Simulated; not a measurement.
With r²SCAN in a plane-wave PAW code, RbBr in the rock salt structure (Fm-3m) relaxes to a = 6.926 Å. Rb has 6 nearest neighbours from 3.46 Å (octahedral); Br has 6 nearest neighbours from 3.46 Å (octahedral). Against the elements it lies at -1.99 eV/atom, with no fitted shifts.

The Kohn–Sham gap is 4.89 eV (direct). The valence maximum lies at Γ and the conduction minimum at Γ. The screened hybrid HSE06 puts the gap at 5.44 eV. Gap from r²SCAN with spin–orbit coupling: 4.73 eV. Electrons at the band edge weigh 0.38 mₑ (isotropic).

The bulk modulus is 14.0 GPa. The relaxed-ion elastic constants in GPa are C11 = 34.4, C12 = 3.8, C44 = 4.0. The elastic constants imply a Debye temperature near 140 K. Perturbation theory gives ε∞ = 2.41. Letting the ions move raises it to ε0 = 4.80. Born charges are Rb +1.14, Br -1.14 e. The phonon dispersion is stable (no imaginary branch). Without the LO–TO term the highest mode at Γ lies at 88 cm^-1. Bader charges are Rb +0.85, Br -0.85 e.

Measured, for comparison: gap (eV) 7.20 [temperature not stated; as given in arXiv:cond-mat/9809176] against 4.89 (4.73 with spin–orbit coupling); HSE06 5.44; a (Å) 6.822 [0 K or low temperature; as given in Klaus Doll, Hermann Stoll, Physical review. B, Condensed matter (1998), arXiv:cond-mat/9801031] against 6.926; B₀ (GPa) 16.0 [0 K or low temperature; 4 K; as given in Klaus Doll, Hermann Stoll, Physical review. B, Condensed matter (1998), arXiv:cond-mat/9801031] against 14.0. The calculation is for a static lattice.

Symmetry was held in the r²SCAN relaxation. The references are the lowest solids computed at this level, not always the standard phases. Spin–orbit coupling is left out wherever it is not named.

Potentials: the later of the program's two PAW sets.
